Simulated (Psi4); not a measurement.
# CH3N (SMILES C=N): B3LYP/cc-pVTZ

What is the energy change on altering one bond length of CH3N at B3LYP/cc-pVTZ? 

The calculation is run with Psi4 1.11.

6 further runs of the same task are left out: 3 that didn't finish, 3 set aside as unsound or not needed.

**Experimental background.**

NIST CCCBDB quotes, for the gas: dipole moment 2 D.

How close the calculation comes is told below.

**1. Starting point**

The species is CH3N (5 atoms), meant as a singlet with charge 0. As SMILES, `C=N`. Geometry: relaxed at PBE0-D4/def2-TZVP.

Bond lengths: C1–N2 1.261 Å, C1–H3 1.096 Å, C1–H4 1.092 Å, N2–H5 1.021 Å. Angles: C1–N2–H5 111.0°, N2–C1–H3 124.9°, N2–C1–H4 118.8°, H3–C1–H4 116.3°.

**2. Energy and forces at B3LYP/cc-pVTZ**

Contents of ch3n.py:

```python
import psi4

psi4.set_memory('1600 MB')
psi4.set_num_threads(1)
psi4.set_output_file('ch3n.out', False)

geom = psi4.geometry("""
C     -0.037200    -0.386500     0.038000
N      0.623200     0.654300    -0.225900
H     -1.090200    -0.400600     0.342700
H      0.457500    -1.356900    -0.036200
H      0.046700     1.489800    -0.118600
units angstrom
symmetry c1
no_reorient
no_com
""")

psi4.set_options({
    'puream': True,
    'e_convergence': 1e-09,
    'd_convergence': 1e-08,
    'scf_type': 'pk',
    'dft_radial_points': 99,
    'dft_spherical_points': 590,
})

e = psi4.gradient("b3lyp/cc-pVTZ")
print('gradient / Eh bohr^-1')
print(e.np.round(6))
for k, v in sorted(psi4.core.scalar_variables().items()):
    print(f'{k:45s} {v:18.10f}')
```

Started as:

```bash
python ch3n.py
```

ch3n.out:

```text
[...]
  Running in c1 symmetry.
[...]
  Nuclear repulsion =   33.051917185351492
[...]
  Multiplicity = 1
[...]
  Nalpha       = 8
  Nbeta        = 8
[...]
    Number of basis functions: 102
[...]
   @RKS iter   1:   -94.45531382632475   -2.89314e-01   6.74494e-03 ADIIS/DIIS
[...]
   @RKS iter  10:   -94.66938514363636   -1.48646e-11   4.50926e-09 DIIS
[...]
    Orbital Energies [Eh]
    ---------------------
    Doubly Occupied:
       1A    -14.316133     2A    -10.222755     3A     -0.911981
       4A     -0.625112     5A     -0.508160     6A     -0.434756
       7A     -0.340920     8A     -0.275223
[...]
  @RKS Final Energy:   -94.66938514363636
   => Energetics <=
    Nuclear Repulsion Energy =             33.0519171853514919
    One-Electron Energy =                -192.3627453192130758
    Two-Electron Energy =                  75.4985510801843702
    DFT Exchange-Correlation Energy =     -10.8571080899591621
    Empirical Dispersion Energy =           0.0000000000000000
    VV10 Nonlocal Energy =                  0.0000000000000000
    Total Energy =                        -94.6693851436363616
[...]
 Multipole Moments:
 ------------------------------------------------------------------------------------
     Multipole            Electronic (a.u.)      Nuclear  (a.u.)        Total (a.u.)
 ------------------------------------------------------------------------------------
 L = 1.  Multiply by 2.5417464519 to convert [e a0] to [Debye]
 Dipole X            :         -7.4262713            6.7145749           -0.7116965
 Dipole Y            :         -3.9198770            3.7669801           -0.1528970
 Dipole Z            :          2.4183303           -2.2022868            0.2160435
 Magnitude           :                                                    0.7593182
[...]
  -Total Gradient:
     Atom            X                  Y                   Z
    ------   -----------------  -----------------  -----------------
       1        0.002159656869     0.003732145607    -0.000888065050
       2       -0.001725442723    -0.002938745840     0.000706876062
       3       -0.001271046052     0.000434425241     0.000337017296
       4        0.000925144043    -0.000827959760    -0.000208446830
       5       -0.000088496901    -0.000398864980     0.000052601337
[...]
```

The script printed:

```text
gradient / Eh bohr^-1
[[ 2.160e-03  3.732e-03 -8.880e-04]
 [-1.725e-03 -2.939e-03  7.070e-04]
 [-1.271e-03  4.340e-04  3.370e-04]
 [ 9.250e-04 -8.280e-04 -2.080e-04]
 [-8.800e-05 -3.990e-04  5.300e-05]]
CURRENT ENERGY                                    -94.6693851436
CURRENT REFERENCE ENERGY                          -94.6693851436
DD SOLVATION ENERGY                                 0.0000000000
DFT FUNCTIONAL TOTAL ENERGY                       -94.6693851436
DFT TOTAL ENERGY                                  -94.6693851436
DFT VV10 ENERGY                                     0.0000000000
DFT XC ENERGY                                     -10.8571080900
GRID ELECTRONS ALPHA                                8.0000000314
GRID ELECTRONS BETA                                 8.0000000314
GRID ELECTRONS TOTAL                               16.0000000627
NUCLEAR REPULSION ENERGY                           33.0519171854
ONE-ELECTRON ENERGY                              -192.3627453192
PCM POLARIZATION ENERGY                             0.0000000000
PE ENERGY                                           0.0000000000
SCF ITERATION ENERGY                              -94.6693851436
SCF ITERATIONS                                     10.0000000000
SCF TOTAL ENERGY                                  -94.6693851436
TWO-ELECTRON ENERGY                                75.4985510802
XC GRID RADIAL POINTS                              99.0000000000
XC GRID SPHERICAL POINTS                          590.0000000000
XC GRID TOTAL POINTS                           280304.0000000000
```

It took 60 s on 1 thread of AMD EPYC (Zen 3), shared host; peak memory 0.7 GiB.

**3. The distorted shape, same level**

Contents of input.in:

```
memory 1600 MB

molecule {
  0 1
  C     -0.235299    -0.698706     0.117161
  N      0.623200     0.654300    -0.225900
  H     -1.288299    -0.712806     0.421861
  H      0.259401    -1.669106     0.042961
  H      0.046700     1.489800    -0.118600
  symmetry c1
}

set basis cc-pVTZ
set puream true
set e_convergence 1e-09
set d_convergence 1e-08
set scf_type pk
set dft_radial_points 99
set dft_spherical_points 590

E, wfn = gradient("b3lyp", return_wfn=True)
oeprop(wfn, "WIBERG_LOWDIN_INDICES", "LOWDIN_CHARGES", "DIPOLE")
```

Started as:

```bash
psi4 -n 1 input.in input.out
```

input.out:

```text
[...]
  Running in c1 symmetry.
[...]
  Nuclear repulsion =   28.164236005554532
[...]
  Multiplicity = 1
[...]
  Nalpha       = 8
  Nbeta        = 8
[...]
    Number of basis functions: 102
[...]
   @RKS iter   1:   -94.42243536942308   -6.59343e-01   5.59705e-03 ADIIS/DIIS
[...]
   @RKS iter  12:   -94.57587563868833   -5.40012e-13   5.62397e-10 DIIS
[...]
    Orbital Energies [Eh]
    ---------------------
    Doubly Occupied:
       1A    -14.354525     2A    -10.268807     3A     -0.814857
       4A     -0.660530     5A     -0.465587     6A     -0.422295
       7A     -0.293462     8A     -0.279840
[...]
  @RKS Final Energy:   -94.57587563868833
   => Energetics <=
    Nuclear Repulsion Energy =             28.1642360055545318
    One-Electron Energy =                -182.6621035660525649
    Two-Electron Energy =                  70.6146374480101855
    DFT Exchange-Correlation Energy =     -10.6926455262004811
    Empirical Dispersion Energy =           0.0000000000000000
    VV10 Nonlocal Energy =                  0.0000000000000000
    Total Energy =                        -94.5758756386883306
[...]
  -Total Gradient:
     Atom            X                  Y                   Z
    ------   -----------------  -----------------  -----------------
       1       -0.070454580149    -0.135565867524     0.029883740025
       2        0.067854448993     0.150054213889    -0.030156342376
       3       -0.007481846626    -0.008722373102     0.002774052606
       4       -0.006219303819    -0.012960665935     0.002708162936
       5        0.016301063956     0.007194585843    -0.005209542855
[...]
 Multipole Moments:
 ------------------------------------------------------------------------------------
     Multipole            Electronic (a.u.)      Nuclear  (a.u.)        Total (a.u.)
 ------------------------------------------------------------------------------------
 L = 1.  Multiply by 2.5417464519 to convert [e a0] to [Debye]
 Dipole X            :          0.6067141           -1.3981477           -0.7914336
 Dipole Y            :          0.5101444           -0.8264823           -0.3163379
 Dipole Z            :         -0.2109785            0.4615519            0.2505734
 Magnitude           :                                                    0.8883828
[...]
```

It took 61 s on 1 thread of AMD EPYC (Zen 3), shared host; peak memory 0.69 GiB.

**4. Outcome**

At B3LYP/cc-pVTZ:

| quantity | value |
| --- | --- |
| first shape: total energy | -94.66939 Eh |
| first shape: dipole moment | 1.93 D |
| first shape: HOMO energy | -7.49 eV |
| first shape: LUMO energy | -0.62 eV |
| first shape: HOMO–LUMO gap | 6.87 eV |
| first shape: largest force on an atom | 0.226 eV/Å |
| distorted shape: total energy | -94.57588 Eh |
| distorted shape: dipole moment | 2.26 D |
| distorted shape: HOMO energy | -7.61 eV |
| distorted shape: LUMO energy | -2.67 eV |
| distorted shape: HOMO–LUMO gap | 4.95 eV |
| distorted shape: largest force on an atom | 8.609 eV/Å |
| energy change with the C1–N2 bond stretched from 1.261 to 1.639 Å | 2.545 eV |

**Reading.** With the C1–N2 bond stretched from 1.261 to 1.639 Å the energy rises by 2.54 eV (59 kcal/mol). The first shape isn't relaxed at this level, so the change isn't measured from a minimum. Experiment gives 2.00 D for the dipole moment (NIST CCCBDB), so the computed value is 0.07 D (4 %) too low.
